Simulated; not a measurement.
# AlSiH+ (doublet): correlated methods under varied settings

What do other methods and options give for AlSiH+ (doublet) at this geometry, and how long do they take?

Computed with an electronic-structure code, Gaussian basis. Level: the settings change from run to run.

17 further runs of the same task are left out: 7 that didn't finish, 10 set aside as unsound or not needed.

### 1 What is computed

The geometry is a PBE0/def2-TZVP stationary point (not a proven minimum) of the parent state, kept for this charge and spin.

3 atoms, charge 1, spin multiplicity 2.

Atoms are counted from 1 here; the program's logs count them from 0.

Bond lengths: Si1–Al2 2.647 Å, Si1–H3 1.545 Å. Angles: Al2–Si1–H3 78.2°.

### 2 MRCISD+Q(3,2)/STO-3G

in.yaml

```yaml
crystal:
  periodic: [false, false, false]
  atoms:
    - {symbol: Si, position_ang: [0.000000, -0.066010, 1.277710]}
    - {symbol: Al, position_ang: [0.000000, 0.014356, -1.367591]}
    - {symbol: H, position_ang: [0.000000, 1.455013, 1.006599]}
basis:
  gaussian: {orbitals: STO-3G}
total_charge: 1
magnetization: {spin_polarized: false, initial_magnetization: 1}
correlation: {method: fic_mrcisd_q, electrons: valence, active_space: {window: {electrons: 3, orbitals: 2}, states: [{multiplicity: 2, weights: [0.5, 1]}], root: 0}}
```

The run is started by

```
dft run in.yaml --threads 1 --pin off --events-out ev --progress --plain --max-ram 2393MiB
```

What it wrote (excerpt; [...] marks lines left out):

```text
Functional definition: HF
  name "HF"
  cite "Fock, Z. Phys. 61, 126 (1930) doi:10.1007/BF01340294"
  parent pbe
[...]
304 factors; integrals over basis functions are off by at most 2.7e-8 eV
[...]
mean field -14285.06490754 eV, -524.9664525875 hartree, gradient 5.2e-6 eV, S^2 0.750000; 6 other end points of the search recorded, 0 dependent functions left out
reference -14285.06490754 eV, -524.9664525875 hartree; 14, 13 occupied and 5, 6 virtual orbitals, 304 factors
state -14285.03892544 eV, -524.9654977629 hartree
state -14280.94490158 eV, -524.8150451608 hartree
contracted CI cycle   1: correlation 0.00000000 eV, 0.0000000000 hartree, residual 7.18e0 eV
contracted CI cycle   2: correlation -2.00639766 eV, -0.0737337541 hartree, residual 1.57e0 eV
contracted CI cycle   3: correlation -2.10596201 eV, -0.0773926763 hartree, residual 4.72e-1 eV
contracted CI cycle   4: correlation -2.11594362 eV, -0.0777594939 hartree, residual 1.61e-1 eV
contracted CI cycle   5: correlation -2.11717778 eV, -0.0778048484 hartree, residual 6.97e-2 eV
contracted CI cycle   6: correlation -2.11736954 eV, -0.0778118953 hartree, residual 2.64e-2 eV
contracted CI cycle   7: correlation -2.11739931 eV, -0.0778129896 hartree, residual 9.86e-3 eV
contracted CI cycle   8: correlation -2.11740404 eV, -0.0778131633 hartree, residual 4.18e-3 eV
contracted CI cycle   9: correlation -2.11740492 eV, -0.0778131955 hartree, residual 1.84e-3 eV
[...]
state -14285.03892544 eV, -524.9654977629 hartree; corrected -14287.37116027 eV, -525.0512058118 hartree
contracted CI cycle   1: correlation 0.00000000 eV, 0.0000000000 hartree, residual 7.14e0 eV
contracted CI cycle   2: correlation -2.07108235 eV, -0.0761108727 hartree, residual 1.66e0 eV
contracted CI cycle   3: correlation -2.20882279 eV, -0.0811727404 hartree, residual 6.17e-1 eV
contracted CI cycle   4: correlation -2.23352824 eV, -0.0820806489 hartree, residual 3.43e-1 eV
contracted CI cycle   5: correlation -2.24390006 eV, -0.0824618062 hartree, residual 2.76e-1 eV
contracted CI cycle   6: correlation -2.24831746 eV, -0.0826241429 hartree, residual 1.17e-1 eV
contracted CI cycle   7: correlation -2.24909966 eV, -0.0826528879 hartree, residual 6.70e-2 eV
contracted CI cycle   8: correlation -2.24939409 eV, -0.0826637082 hartree, residual 4.61e-2 eV
contracted CI cycle   9: correlation -2.24954641 eV, -0.0826693056 hartree, residual 2.94e-2 eV
contracted CI cycle  10: correlation -2.24959761 eV, -0.0826711872 hartree, residual 1.50e-2 eV
contracted CI cycle  11: correlation -2.24960836 eV, -0.0826715825 hartree, residual 5.77e-3 eV
contracted CI cycle  12: correlation -2.24960993 eV, -0.0826716399 hartree, residual 2.38e-3 eV
contracted CI cycle  13: correlation -2.24961021 eV, -0.0826716503 hartree, residual 9.92e-4 eV
contracted CI cycle  14: correlation -2.24961026 eV, -0.0826716523 hartree, residual 3.67e-4 eV
contracted CI cycle  15: correlation -2.24961027 eV, -0.0826716525 hartree, residual 1.32e-4 eV
state -14280.94490158 eV, -524.8150451608 hartree; corrected -14283.52297535 eV, -524.9097876246 hartree
Total energy: -14287.37116027 eV, -525.0512058118 hartree
```

Run time: 0.39 s. Hardware: 1 thread of AMD EPYC 7B13, shared host.

From the report: 2 determinants; active occupations (of the averaged states) 1.67, 1.33.

### 3 CCSD on ROHF/cc-pVDZ

in.yaml

```yaml
crystal:
  periodic: [false, false, false]
  atoms:
    - {symbol: Si, position_ang: [0.000000, -0.066010, 1.277710]}
    - {symbol: Al, position_ang: [0.000000, 0.014356, -1.367591]}
    - {symbol: H, position_ang: [0.000000, 1.455013, 1.006599]}
basis:
  gaussian: {orbitals: cc-pVDZ}
total_charge: 1
magnetization: {spin_polarized: false, initial_magnetization: 1}
correlation: {method: ccsd, electrons: valence, diis_vectors: 1}
output: {forces: true}
```

Same command.

What it wrote (excerpt; [...] marks lines left out):

```text
Functional definition: HF
  name "HF"
  cite "Fock, Z. Phys. 61, 126 (1930) doi:10.1007/BF01340294"
  parent pbe
[...]
411 factors; integrals over basis functions are off by at most 1.2e-3 eV
[...]
mean field -14452.14898177 eV, -531.1066790618 hartree, gradient 2.2e-6 eV, S^2 0.750000; 13 other end points of the search recorded, 0 dependent functions left out
[...]
determinant -14452.14898177 eV, -531.1066790618 hartree, with singles and doubles -14456.02380328 eV, -531.2490761256 hartree
determinant -14451.66545837 eV, -531.0889099046 hartree, with singles and doubles -14455.61373280 eV, -531.2340063133 hartree
determinant -14449.72240844 eV, -531.0175041367 hartree, with singles and doubles -14453.64331544 eV, -531.1615948113 hartree
determinant -14448.97727754 eV, -530.9901210809 hartree, with singles and doubles -14453.01325593 eV, -531.1384405511 hartree
[...]
determinant -14451.66545837 eV, -531.0889099046 hartree, with singles and doubles -14455.61306679 eV, -531.2339818380 hartree
10 core orbitals not correlated: weight in the atoms' cores, before any rotation towards them, 1.000 or more for the frozen orbitals, at most 0.000 for the correlated occupied ones
reference -14452.14898177 eV, -531.1066790618 hartree; 4, 3 occupied and 27, 28 virtual orbitals, 411 factors
second order -2.81827387 eV of doubles, -0.10568182 eV of singles
cycle   1  -3.87459897 eV  change    2.7e-6 eV  update   1.8e-6
[...]
cycle   5  -3.87459714 eV  change   -1.9e-7 eV  update   1.7e-7
[...]
Total energy: -14456.02357891 eV, -531.2490678803 hartree
Atom 0 at     0.000000    -0.066010     1.277710 Å, force    -0.000000     0.088002     0.645142 eV/Å
Atom 1 at     0.000000     0.014356    -1.367591 Å, force    -0.000000    -0.010415    -0.714857 eV/Å
Atom 2 at     0.000000     1.455013     1.006599 Å, force     0.000000    -0.077586     0.069715 eV/Å
Dipole moment:     0.000000    -0.021171    -0.395528 e Å
```

Wall time 4 s (1 thread of AMD EPYC 7B13, shared host).

From the report: correlation -3.8746 eV; T1 0.030; largest double amplitude 0.08.

### 4 CCSDT on ROHF/cc-pVDZ

in.yaml, as its differences from that of step 3:

```diff
@@ -10,3 +10,4 @@
 magnetization: {spin_polarized: false, initial_magnetization: 1}
-correlation: {method: ccsd, electrons: valence, diis_vectors: 1}
-output: {forces: true}
+correlation: {method: ccsdt, electrons: outside_noble_gas}
+accuracy: high
+scf: {lower_state_search: full}
```

Same command.

What it wrote (excerpt; [...] marks lines left out):

```text
Functional definition: HF
  name "HF"
  cite "Fock, Z. Phys. 61, 126 (1930) doi:10.1007/BF01340294"
  parent pbe
[...]
847 factors; integrals over basis functions are off by at most 3.2e-9 eV
[...]
mean field -14452.14899788 eV, -531.1066796537 hartree, gradient 3.8e-8 eV, S^2 0.750000; 18 other end points of the search recorded, 0 dependent functions left out
[...]
determinant -14452.14899788 eV, -531.1066796537 hartree, with singles and doubles -14456.02383712 eV, -531.2490773691 hartree
determinant -14451.66548286 eV, -531.0889108046 hartree, with singles and doubles -14455.61377015 eV, -531.2340076859 hartree
determinant -14449.72243272 eV, -531.0175050289 hartree, with singles and doubles -14453.64335951 eV, -531.1615964306 hartree
determinant -14448.97729158 eV, -530.9901215970 hartree, with singles and doubles -14453.01328868 eV, -531.1384417546 hartree
determinant -14448.85588928 eV, -530.9856601449 hartree, with singles and doubles -14453.18528346 eV, -531.1447624464 hartree
determinant -14452.14899788 eV, -531.1066796537 hartree, with singles and doubles -14456.02361750 eV, -531.2490692984 hartree
determinant -14451.66548286 eV, -531.0889108046 hartree, with singles and doubles -14455.61310395 eV, -531.2339832036 hartree
[...]
10 core orbitals not correlated: weight in the atoms' cores, before any rotation towards them, 1.000 or more for the frozen orbitals, at most 0.000 for the correlated occupied ones
reference -14452.14899788 eV, -531.1066796537 hartree; 4, 3 occupied and 27, 28 virtual orbitals, 847 factors
second order -2.81831655 eV of doubles, -0.10568173 eV of singles
cycle   1  -3.56069548 eV  change   -6.3e-1 eV  update   8.7e-2
[...]
cycle  31  -4.01378423 eV  change   1.6e-10 eV  update  7.2e-10
Total energy: -14456.16278212 eV, -531.2541835037 hartree
```

Run time: 9.5 s. Hardware: 1 thread of AMD EPYC 7B13, shared host.

From the report: correlation -4.0138 eV; T1 0.030; largest double amplitude 0.09.

### 5 CASSCF(3,2)/cc-pVDZ

in.yaml, as its differences from that of step 4:

```diff
@@ -10,4 +10,3 @@
 magnetization: {spin_polarized: false, initial_magnetization: 1}
-correlation: {method: ccsdt, electrons: outside_noble_gas}
-accuracy: high
-scf: {lower_state_search: full}
+correlation: {active_space: {window: {electrons: 3, orbitals: 2}}}
+output: {forces: true}
```

Same command.

What it wrote (excerpt; [...] marks lines left out):

```text
Functional definition: HF
  name "HF"
  cite "Fock, Z. Phys. 61, 126 (1930) doi:10.1007/BF01340294"
  parent pbe
[...]
411 factors; integrals over basis functions are off by at most 1.2e-3 eV
[...]
mean field -14452.14898177 eV, -531.1066790618 hartree, gradient 2.7e-6 eV, S^2 0.750000; 9 other end points of the search recorded, 0 dependent functions left out
reference -14452.14898177 eV, -531.1066790618 hartree; 14, 13 occupied and 27, 28 virtual orbitals, 411 factors
state -14452.14898177 eV, -531.1066790618 hartree
[...]
Total energy: -14452.14898177 eV, -531.1066790618 hartree
Atom 0 at     0.000000    -0.066010     1.277710 Å, force     0.000000     0.312379     0.647954 eV/Å
Atom 1 at     0.000000     0.014356    -1.367591 Å, force    -0.000000    -0.044746    -0.816625 eV/Å
Atom 2 at     0.000000     1.455013     1.006599 Å, force    -0.000000    -0.267634     0.168671 eV/Å
Dipole moment:    -0.000000    -0.006388    -0.414148 e Å
```

Wall time 2 s (1 thread of AMD EPYC 7B13, shared host).

From the report: 2 determinants; active occupations 2.00, 1.00. With so small a space the active step adds no correlation: the energy is the mean field's.

### 6 BCCD(T) on ROHF/STO-3G

in.yaml, as its differences from that of step 5:

```diff
@@ -7,6 +7,7 @@
 basis:
-  gaussian: {orbitals: cc-pVDZ}
+  gaussian: {orbitals: STO-3G}
 total_charge: 1
 magnetization: {spin_polarized: false, initial_magnetization: 1}
-correlation: {active_space: {window: {electrons: 3, orbitals: 2}}}
+correlation: {method: bccd_t, electrons: outside_noble_gas}
+scf: {omitted_lower_state_checks: [cluster_reference]}
 output: {forces: true}
```

Same command.

What it wrote (excerpt; [...] marks lines left out):

```text
Functional definition: HF
  name "HF"
  cite "Fock, Z. Phys. 61, 126 (1930) doi:10.1007/BF01340294"
  parent pbe
[...]
197 factors; integrals over basis functions are off by at most 8.4e-5 eV
[...]
mean field -14285.06488167 eV, -524.9664516366 hartree, gradient 5.3e-6 eV, S^2 0.750000; 6 other end points of the search recorded, 0 dependent functions left out
10 core orbitals not correlated: weight in the atoms' cores, before any rotation towards them, 1.000 or more for the frozen orbitals, at most 0.000 for the correlated occupied ones
reference -14285.06488167 eV, -524.9664516366 hartree; 4, 3 occupied and 5, 6 virtual orbitals, 197 factors
second order -1.30438046 eV of doubles, -0.06892860 eV of singles
cycle   1  -1.88864297 eV  change   -5.1e-1 eV  update   8.0e-2
[...]
cycle  15  -2.21747233 eV  change   -7.0e-8 eV  update   2.4e-7
perturbative correction -0.01002808 eV, -0.0003685250 hartree
[...]
Total energy: -14287.29238208 eV, -525.0483107668 hartree
Atom 0 at     0.000000    -0.066010     1.277710 Å, force     0.000000     0.915127    -0.799639 eV/Å
Atom 1 at     0.000000     0.014356    -1.367591 Å, force     0.000000    -0.190367     0.358310 eV/Å
Atom 2 at     0.000000     1.455013     1.006599 Å, force    -0.000000    -0.724760     0.441329 eV/Å
Dipole moment:    -0.000000    -0.045583    -0.627553 e Å
Checks for a lower state left out: cluster_reference
```

Wall time 0.45 s (1 thread of AMD EPYC 7B13, shared host).

From the report: correlation -2.2275 eV; largest double amplitude 0.09.

[end of part 1 of 2]
